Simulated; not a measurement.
# C5H10: one molecule under many settings, part 2 of 2

Gaussian basis; the settings change from run to run. The steps go on from the part before.

### Step 7. wB97X/cc-pVTZ

Set apart from the defaults: multiplicity 3, high accuracy, the search for lower states set to off.

File in.yaml:

```yaml
crystal:
  periodic: [false, false, false]
  atoms:
    - {symbol: C, position_ang: [-0.861416, -2.126382, 1.144981]}
    - {symbol: C, position_ang: [0.070618, -1.198869, 0.444296]}
    - {symbol: C, position_ang: [-0.295721, -0.153685, -0.287239]}
    - {symbol: C, position_ang: [0.637256, 0.782145, -0.980783]}
    - {symbol: C, position_ang: [0.497948, 2.218915, -0.490206]}
    - {symbol: H, position_ang: [-1.902548, -1.834066, 0.993744]}
    - {symbol: H, position_ang: [-0.666031, -2.146151, 2.222012]}
    - {symbol: H, position_ang: [-0.741275, -3.154162, 0.787091]}
    - {symbol: H, position_ang: [1.134776, -1.410626, 0.547451]}
    - {symbol: H, position_ang: [-1.359566, 0.064704, -0.390101]}
    - {symbol: H, position_ang: [0.441519, 0.756074, -2.060026]}
    - {symbol: H, position_ang: [1.666905, 0.437428, -0.843575]}
    - {symbol: H, position_ang: [-0.523829, 2.583420, -0.626705]}
    - {symbol: H, position_ang: [1.166407, 2.889953, -1.034761]}
    - {symbol: H, position_ang: [0.734966, 2.291312, 0.573818]}
basis:
  gaussian: {orbitals: cc-pVTZ}
magnetization: {spin_polarized: true, initial_magnetization: 2}
hamiltonian: {xc: {name: wB97X}}
accuracy: high
scf: {lower_state_search: off}
output: {forces: true}
```

On the command line:

```sh
$ dft run in.yaml --threads 4 --pin off --events-out ev --progress --plain --max-ram 10444MiB
```

What it wrote:

```text
Functional definition: wB97X
  name "wB97X"
  cite "Chai & Head-Gordon, J. Chem. Phys. 128, 084106 (2008) doi:10.1063/1.2834918"
  cite "Becke, J. Chem. Phys. 107, 8554 (1997) doi:10.1063/1.475007"
  parameter omega = 0.3/bohr
  parameter cx = 0.157706
  parameter cx1 = 0.726479
  parameter cx2 = 1.04760
  parameter cx3 = -5.70635
  parameter cx4 = 13.2794
  parameter css1 = -4.33879
  parameter css2 = 18.2308
  parameter css3 = -31.7430
  parameter css4 = 17.2901
  parameter cos1 = 2.37031
  parameter cos2 = -11.3995
  parameter cos3 = 6.58405
  parameter cos4 = -3.78132
  # The coefficients of nought are those of the uniform gas.
  exchange = spin_sum(e_x_unif_sr(omega)*poly(b97_u_x, 1 - cx, cx1, cx2, cx3, cx4)) + cx*exact_x_sr(omega)
      + exact_x_lr(omega)
  correlation = spin_sum(e_c_pw_same_spin*poly(b97_u_same, 1, css1, css2, css3, css4))
      + integral(e_c_pw_opposite_spin*poly(b97_u_opposite, 1, cos1, cos2, cos3, cos4))
these checks for a lower state are left out or cut short: stability, starts, cluster_reference, orbital_swaps, neighbouring_geometries, increment
5316 factors; integrals over basis functions are off by at most 1.7e-8 eV
566 factors; integrals over basis functions are off by at most 2.4e-9 eV
mean field evaluation 1: about -5338.3846 eV, gradient 3.3e1 eV
mean field evaluation 2: about -5341.4998 eV, gradient 2.2e1 eV
mean field evaluation 4: about -5343.8244 eV, gradient 8.5e-1 eV
mean field evaluation 8: about -5343.9299 eV, gradient 1.3e-1 eV
mean field evaluation 16: about -5343.9302 eV, gradient 1.3e-3 eV
mean field evaluation 32: about -5343.9302 eV, gradient 1.1e-7 eV
mean field -5343.93019936 eV, -196.3858125805 hartree, gradient 5.7e-8 eV, S^2 2.008812; 0 other end points of the search recorded, 0 dependent functions left out
the calculation of the forces begins
reference -5343.93019545 eV, -196.3858124367 hartree; 21, 19 occupied and 269, 271 virtual orbitals, 5316 factors
Total energy: -5343.93019545 eV, -196.3858124367 hartree
Atom 0 at    -0.861416    -2.126382     1.144981 Å, force     0.199520     0.423349    -0.309109 eV/Å
Atom 1 at     0.070618    -1.198869     0.444296 Å, force     3.314228    -8.069710     5.597464 eV/Å
Atom 2 at    -0.295721    -0.153685    -0.287239 Å, force    -3.305703     8.020157    -5.588041 eV/Å
Atom 3 at     0.637256     0.782145    -0.980783 Å, force    -0.204365    -0.549695     0.211424 eV/Å
Atom 4 at     0.497948     2.218915    -0.490206 Å, force    -0.007848     0.328819     0.067751 eV/Å
Atom 5 at    -1.902548    -1.834066     0.993744 Å, force     0.014959    -0.030951     0.021985 eV/Å
Atom 6 at    -0.666031    -2.146151     2.222012 Å, force    -0.049689    -0.074465     0.083255 eV/Å
Atom 7 at    -0.741275    -3.154162     0.787091 Å, force    -0.055808    -0.109218     0.043972 eV/Å
Atom 8 at     1.134776    -1.410626     0.547451 Å, force    -0.171477    -0.070540     0.067811 eV/Å
Atom 9 at    -1.359566     0.064704    -0.390101 Å, force     0.164971     0.081983    -0.049383 eV/Å
Atom 10 at     0.441519     0.756074    -2.060026 Å, force     0.059137     0.068959    -0.077590 eV/Å
Atom 11 at     1.666905     0.437428    -0.843575 Å, force    -0.016012     0.043524    -0.018713 eV/Å
Atom 12 at    -0.523829     2.583420    -0.626705 Å, force     0.069872    -0.057738    -0.000451 eV/Å
Atom 13 at     1.166407     2.889953    -1.034761 Å, force    -0.001454    -0.008607     0.013974 eV/Å
Atom 14 at     0.734966     2.291312     0.573818 Å, force    -0.010331     0.004133    -0.064349 eV/Å
Dipole moment:     0.001161    -0.013055     0.007179 e Å
Checks for a lower state left out: stability, starts, cluster_reference, orbital_swaps, neighbouring_geometries, increment
```

It took 43 s on 4 threads of Intel Xeon 6975P-C, shared host; peak memory 2.9 GiB.

Largest force 10.365 eV/Å, dipole 0.07 D, ⟨S²⟩ 2.009.

### Step 8. revPBE/def2-mTZVPP

This run has multiplicity 3, restricted open-shell orbitals, atoms shaken by 0.08 Å, D4 dispersion.

File in.yaml:

```yaml
crystal:
  periodic: [false, false, false]
  atoms:
    - {symbol: C, position_ang: [-0.853300, -2.038344, 1.251358]}
    - {symbol: C, position_ang: [0.084812, -1.226033, 0.396907]}
    - {symbol: C, position_ang: [-0.273981, -0.044414, -0.200139]}
    - {symbol: C, position_ang: [0.610071, 0.761271, -1.039272]}
    - {symbol: C, position_ang: [0.634783, 2.268716, -0.496899]}
    - {symbol: H, position_ang: [-1.941733, -1.843500, 1.004964]}
    - {symbol: H, position_ang: [-0.572296, -2.145658, 2.244068]}
    - {symbol: H, position_ang: [-0.719611, -3.167639, 0.715534]}
    - {symbol: H, position_ang: [1.091019, -1.388662, 0.488040]}
    - {symbol: H, position_ang: [-1.491095, -0.059091, -0.453267]}
    - {symbol: H, position_ang: [0.414602, 0.821279, -1.978297]}
    - {symbol: H, position_ang: [1.637301, 0.455212, -0.776828]}
    - {symbol: H, position_ang: [-0.435192, 2.600410, -0.534002]}
    - {symbol: H, position_ang: [1.175023, 2.874446, -0.972293]}
    - {symbol: H, position_ang: [0.847959, 2.325937, 0.678458]}
basis:
  gaussian: {orbitals: def2-mTZVPP}
magnetization: {spin_polarized: false, initial_magnetization: 2}
hamiltonian: {xc: {name: revPBE}, dispersion: d4}
output: {forces: true}
```

The command is unchanged.

What it wrote:

```text
Functional definition: revPBE
  name "revPBE"
  cite "Zhang & Yang, Phys. Rev. Lett. 80, 890 (1998) doi:10.1103/PhysRevLett.80.890"
  cite "Perdew, Burke & Ernzerhof, Phys. Rev. Lett. 77, 3865 (1996) doi:10.1103/PhysRevLett.77.3865"
  parameter kappa = 1.245
  parameter beta = 0.06672455060314922
  exchange = pbe_x(kappa = kappa, mu = beta*pi^2/3)
  correlation = pbe_c(beta = beta)
1500 factors; their error is unknown
mean field evaluation 1: about -5324.3941 eV, gradient 8.1e1 eV
mean field evaluation 2: about -5289.0467 eV, gradient 1.3e2 eV
mean field evaluation 4: about -5341.2231 eV, gradient 1.4e1 eV
mean field evaluation 8: about -5341.7082 eV, gradient 1.7e-1 eV
mean field evaluation 16: about -5341.6664 eV, gradient 1.0e-3 eV
mean field -5341.66642169 eV, -196.3026202857 hartree, gradient 4.4e-5 eV, S^2 2.000000; 0 other end points of the search recorded, 0 dependent functions left out
the calculation of the forces begins
reference -5341.66647295 eV, -196.3026221694 hartree; 21, 19 occupied and 124, 126 virtual orbitals, 1500 factors
Total energy: -5342.55972453 eV, -196.3354485594 hartree
Atom 0 at    -0.853300    -2.038344     1.251358 Å, force    -0.378937    -2.156984    -5.126925 eV/Å
Atom 1 at     0.084812    -1.226033     0.396907 Å, force    -0.737179    -4.645325     3.018596 eV/Å
Atom 2 at    -0.273981    -0.044414    -0.200139 Å, force    -6.067375     4.632983    -3.127102 eV/Å
Atom 3 at     0.610071     0.761271    -1.039272 Å, force     2.525873     1.290219     7.866659 eV/Å
Atom 4 at     0.634783     2.268716    -0.496899 Å, force    -6.116286    -5.084816     6.291193 eV/Å
Atom 5 at    -1.941733    -1.843500     1.004964 Å, force     0.946610     0.228439     0.781277 eV/Å
Atom 6 at    -0.572296    -2.145658     2.244068 Å, force     0.233511    -0.229252     2.393663 eV/Å
Atom 7 at    -0.719611    -3.167639     0.715534 Å, force    -0.329640     2.059834     1.577969 eV/Å
Atom 8 at     1.091019    -1.388662     0.488040 Å, force     2.816687    -0.933675     0.342941 eV/Å
Atom 9 at    -1.491095    -0.059091    -0.453267 Å, force     2.796964     0.410403     0.126822 eV/Å
Atom 10 at     0.414602     0.821279    -1.978297 Å, force    -1.236582     0.031939    -6.603100 eV/Å
Atom 11 at     1.637301     0.455212    -0.776828 Å, force     0.144209    -0.439970    -0.847149 eV/Å
Atom 12 at    -0.435192     2.600410    -0.534002 Å, force     0.550355     0.138346    -0.139530 eV/Å
Atom 13 at     1.175023     2.874446    -0.972293 Å, force     4.907781     5.027592    -4.224688 eV/Å
Atom 14 at     0.847959     2.325937     0.678458 Å, force    -0.055991    -0.329733    -2.330626 eV/Å
Dipole moment:     0.043640    -0.024585    -0.015682 e Å
```

Wall time 1.9 s (4 threads of Intel Xeon 6975P-C, shared host); peak memory 0.27 GiB.

Largest force 10.141 eV/Å, dipole 0.25 D.

### Step 9. r2SCAN50/cc-pVTZ-DK

Options: charge -1, multiplicity 2, coordinates scaled by 1.12, D4 dispersion.

File in.yaml:

```yaml
crystal:
  periodic: [false, false, false]
  atoms:
    - {symbol: C, position_ang: [-0.964786, -2.381548, 1.282379]}
    - {symbol: C, position_ang: [0.079092, -1.342733, 0.497611]}
    - {symbol: C, position_ang: [-0.331207, -0.172127, -0.321707]}
    - {symbol: C, position_ang: [0.713726, 0.876002, -1.098477]}
    - {symbol: C, position_ang: [0.557702, 2.485184, -0.549030]}
    - {symbol: H, position_ang: [-2.130853, -2.054154, 1.112994]}
    - {symbol: H, position_ang: [-0.745954, -2.403689, 2.488653]}
    - {symbol: H, position_ang: [-0.830227, -3.532662, 0.881542]}
    - {symbol: H, position_ang: [1.270949, -1.579901, 0.613145]}
    - {symbol: H, position_ang: [-1.522713, 0.072469, -0.436913]}
    - {symbol: H, position_ang: [0.494501, 0.846803, -2.307229]}
    - {symbol: H, position_ang: [1.866933, 0.489919, -0.944804]}
    - {symbol: H, position_ang: [-0.586688, 2.893430, -0.701909]}
    - {symbol: H, position_ang: [1.306376, 3.236747, -1.158932]}
    - {symbol: H, position_ang: [0.823162, 2.566270, 0.642676]}
basis:
  gaussian: {orbitals: cc-pVTZ-DK}
total_charge: -1
magnetization: {spin_polarized: true, initial_magnetization: 1}
hamiltonian: {xc: {name: r2SCAN50}, dispersion: d4}
output: {forces: true}
```

Same command.

What it wrote:

```text
Functional definition: r2SCAN50
  name "r2SCAN50"
  cite "Bursch, Neugebauer, Ehlert & Grimme, J. Chem. Phys. 156, 134105 (2022) doi:10.1063/5.0086040"
  cite "Furness, Kaplan, Ning, Perdew & Sun, J. Phys. Chem. Lett. 11, 8208 (2020) doi:10.1021/acs.jpclett.0c02405"
  cite "Furness, Kaplan, Ning, Perdew & Sun, J. Phys. Chem. Lett. 11, 9248 (2020) doi:10.1021/acs.jpclett.0c03077"
  parent r2scan
  parameter a = 0.5
  parameter k0 = 0.174
  parameter k1 = 0.065
  parameter a1 = 4.9479
  exchange = (1 - a)*r2scan_x(k0 = k0, k1 = k1, a1 = a1) + a*exact_x
  correlation = r2scan_c
1565 factors; their error is unknown
mean field evaluation 1: about -5338.7965 eV, gradient 2.1e1 eV
mean field evaluation 2: about -5339.0688 eV, gradient 2.0e1 eV
mean field evaluation 4: about -5341.3251 eV, gradient 1.7e0 eV
mean field evaluation 8: about -5341.3618 eV, gradient 1.3e-1 eV
mean field evaluation 16: about -5341.3536 eV, gradient 1.8e-3 eV
mean field -5341.35363915 eV, -196.2911257392 hartree, gradient 6.6e-5 eV, S^2 0.764068; 0 other end points of the search recorded, 0 dependent functions left out
the calculation of the forces begins
reference -5341.35364911 eV, -196.2911261052 hartree; 21, 20 occupied and 269, 270 virtual orbitals, 1565 factors
Total energy: -5341.44713222 eV, -196.2945615461 hartree
Relativity: scalar
Atom 0 at    -0.964786    -2.381548     1.282379 Å, force     0.660916     0.565923    -0.439213 eV/Å
Atom 1 at     0.079092    -1.342733     0.497611 Å, force     0.547423    -0.764918     0.517342 eV/Å
Atom 2 at    -0.331207    -0.172127    -0.321707 Å, force    -0.404483     1.057948    -0.538392 eV/Å
Atom 3 at     0.713726     0.876002    -1.098477 Å, force    -0.854639    -1.022495     0.580977 eV/Å
Atom 4 at     0.557702     2.485184    -0.549030 Å, force     0.079084     0.057803     0.043393 eV/Å
Atom 5 at    -2.130853    -2.054154     1.112994 Å, force     3.233694    -0.863496     0.439757 eV/Å
Atom 6 at    -0.745954    -2.403689     2.488653 Å, force    -0.728233    -0.026077    -3.053018 eV/Å
Atom 7 at    -0.830227    -3.532662     0.881542 Å, force    -0.511040     2.889259     1.108589 eV/Å
Atom 8 at     1.270949    -1.579901     0.613145 Å, force    -3.434827     0.556469    -0.217859 eV/Å
Atom 9 at    -1.522713     0.072469    -0.436913 Å, force     3.426215    -0.588413     0.211107 eV/Å
Atom 10 at     0.494501     0.846803    -2.307229 Å, force     0.671752     0.425490     3.083794 eV/Å
Atom 11 at     1.866933     0.489919    -0.944804 Å, force    -3.180973     1.159470    -0.323116 eV/Å
Atom 12 at    -0.586688     2.893430    -0.701909 Å, force     3.172559    -1.260853     0.411694 eV/Å
Atom 13 at     1.306376     3.236747    -1.158932 Å, force    -1.901327    -1.829191     1.512309 eV/Å
Atom 14 at     0.823162     2.566270     0.642676 Å, force    -0.776119    -0.356921    -3.337363 eV/Å
Dipole moment:     0.078048     0.349205    -0.066656 e Å
```

It took 7 s on 4 threads of Intel Xeon 6975P-C, shared host; peak memory 1 GiB.

Largest force 3.486 eV/Å, ⟨S²⟩ 0.764.

### Step 10. B97/def2-TZVPP

Set apart from the defaults: a point charge of -1.00 e beside it.

File in.yaml:

```yaml
crystal:
  periodic: [false, false, false]
  atoms:
    - {symbol: C, position_ang: [-0.861416, -2.126382, 1.144981]}
    - {symbol: C, position_ang: [0.070618, -1.198869, 0.444296]}
    - {symbol: C, position_ang: [-0.295721, -0.153685, -0.287239]}
    - {symbol: C, position_ang: [0.637256, 0.782145, -0.980783]}
    - {symbol: C, position_ang: [0.497948, 2.218915, -0.490206]}
    - {symbol: H, position_ang: [-1.902548, -1.834066, 0.993744]}
    - {symbol: H, position_ang: [-0.666031, -2.146151, 2.222012]}
    - {symbol: H, position_ang: [-0.741275, -3.154162, 0.787091]}
    - {symbol: H, position_ang: [1.134776, -1.410626, 0.547451]}
    - {symbol: H, position_ang: [-1.359566, 0.064704, -0.390101]}
    - {symbol: H, position_ang: [0.441519, 0.756074, -2.060026]}
    - {symbol: H, position_ang: [1.666905, 0.437428, -0.843575]}
    - {symbol: H, position_ang: [-0.523829, 2.583420, -0.626705]}
    - {symbol: H, position_ang: [1.166407, 2.889953, -1.034761]}
    - {symbol: H, position_ang: [0.734966, 2.291312, 0.573818]}
basis:
  gaussian: {orbitals: def2-TZVPP, point_charges: [{charge: -1.00, position_ang: [4.687, 0.711, 0.539]}]}
hamiltonian: {xc: {name: B97}}
output: {forces: true}
```

The command is unchanged.

What it wrote:

```text
Functional definition: B97
  name "B97"
  cite "Becke, J. Chem. Phys. 107, 8554 (1997) doi:10.1063/1.475007"
  parameter cx = 0.1943
  parameter cx0 = 0.8094
  parameter cx1 = 0.5073
  parameter cx2 = 0.7481
  parameter css0 = 0.1737
  parameter css1 = 2.3487
  parameter css2 = -2.4868
  parameter cos0 = 0.9454
  parameter cos1 = 0.7471
  parameter cos2 = -4.5961
  exchange = spin_sum(e_x_unif_s*poly(b97_u_x, cx0, cx1, cx2)) + cx*exact_x
  correlation = spin_sum(e_c_pw_same_spin*poly(b97_u_same, css0, css1, css2))
      + integral(e_c_pw_opposite_spin*poly(b97_u_opposite, cos0, cos1, cos2))
1490 factors; their error is unknown
mean field evaluation 1: about -5335.3519 eV, gradient 7.3e1 eV
mean field evaluation 2: about -5329.1321 eV, gradient 8.6e1 eV
mean field evaluation 4: about -5348.3064 eV, gradient 5.2e0 eV
mean field evaluation 8: about -5348.3466 eV, gradient 6.5e-1 eV
mean field evaluation 16: about -5348.3471 eV, gradient 6.2e-5 eV
mean field -5348.34713280 eV, -196.5481318905 hartree, gradient 6.5e-5 eV, S^2 0.000000; 0 other end points of the search recorded, 0 dependent functions left out
the calculation of the forces begins
reference -5348.34716223 eV, -196.5481329722 hartree; 20, 20 occupied and 275, 275 virtual orbitals, 1490 factors
Total energy: -5348.34716223 eV, -196.5481329722 hartree
Atom 0 at    -0.861416    -2.126382     1.144981 Å, force    -0.169774    -0.143527     0.123510 eV/Å
Atom 1 at     0.070618    -1.198869     0.444296 Å, force     0.372803    -0.119752     0.012510 eV/Å
Atom 2 at    -0.295721    -0.153685    -0.287239 Å, force    -0.248365     0.071946    -0.102101 eV/Å
Atom 3 at     0.637256     0.782145    -0.980783 Å, force     0.374252    -0.160744    -0.152869 eV/Å
Atom 4 at     0.497948     2.218915    -0.490206 Å, force    -0.024780     0.275079     0.101300 eV/Å
Atom 5 at    -1.902548    -1.834066     0.993744 Å, force    -0.086473    -0.000867     0.003579 eV/Å
Atom 6 at    -0.666031    -2.146151     2.222012 Å, force     0.004666    -0.014214     0.058881 eV/Å
Atom 7 at    -0.741275    -3.154162     0.787091 Å, force    -0.003951    -0.075628    -0.002111 eV/Å
Atom 8 at     1.134776    -1.410626     0.547451 Å, force    -0.006468     0.046292     0.023715 eV/Å
Atom 9 at    -1.359566     0.064704    -0.390101 Å, force    -0.107314     0.009148     0.017428 eV/Å
Atom 10 at     0.441519     0.756074    -2.060026 Å, force    -0.053458     0.004042    -0.081854 eV/Å
Atom 11 at     1.666905     0.437428    -0.843575 Å, force     0.048335     0.112532     0.056829 eV/Å
Atom 12 at    -0.523829     2.583420    -0.626705 Å, force    -0.133980     0.046571    -0.025408 eV/Å
Atom 13 at     1.166407     2.889953    -1.034761 Å, force     0.058250    -0.024438     0.033750 eV/Å
Atom 14 at     0.734966     2.291312     0.573818 Å, force     0.083652    -0.005868    -0.024677 eV/Å
Dipole moment:     0.316516     0.033013     0.026140 e Å
```

It took 4.5 s on 4 threads of Intel Xeon 6975P-C, shared host; peak memory 0.92 GiB.

Largest force 0.435 eV/Å, dipole 1.53 D.

### Step 11. All runs side by side

| level | charge | multiplicity | geometry | functions | energy (eV) | time |
| --- | --- | --- | --- | --- | --- | --- |
| PBE/cc-pVTZ | 0 | 1 | scaled | 290 | -5329.841 | 1.4 s |
| HF/def2-mTZVPP | 0 | 1 | shaken | 145 | -5310.973 | 2.7 s |
| BLYP/def2-SVPD | 0 | 1 | shaken | 180 | -5336.035 | 1.1 s |
| MP2/cc-pVTZ-DK | 0 | 3 | relaxed | 290 | -5332.615 | 51 s |
| r2SCANh/def2-mTZVP | 0 | 1 | relaxed | 125 | -5345.570 | 1.7 s |
| wB97X/cc-pVTZ | 0 | 3 | relaxed | 290 | -5343.930 | 43 s |
| revPBE/def2-mTZVPP | 0 | 3 | shaken | 145 | -5342.560 | 1.9 s |
| r2SCAN50/cc-pVTZ-DK | -1 | 2 | scaled | 290 | -5341.447 | 7 s |
| B97/def2-TZVPP | 0 | 1 | relaxed, point charge | 295 | -5348.347 | 4.5 s |

### Step 12. What came out

What follows sums up all 2 parts.

```
quantity                  value
    runs                      9
quickest  BLYP/def2-SVPD, 1.1 s
 slowest   MP2/cc-pVTZ-DK, 51 s
```

What this shows: The runs differ in state or geometry as well as level, so their energies can't be set against each other. MP2/cc-pVTZ-DK took 46 times as long as BLYP/def2-SVPD. The jobs differ in tasks and options as well as level. At the PBE0-D4/def2-TZVP geometry and in the same state, runs without warnings or point charges leave forces up to 0.08 eV/Å (r2SCANh/def2-mTZVP), against 6.9 eV/Å where the atoms were moved.
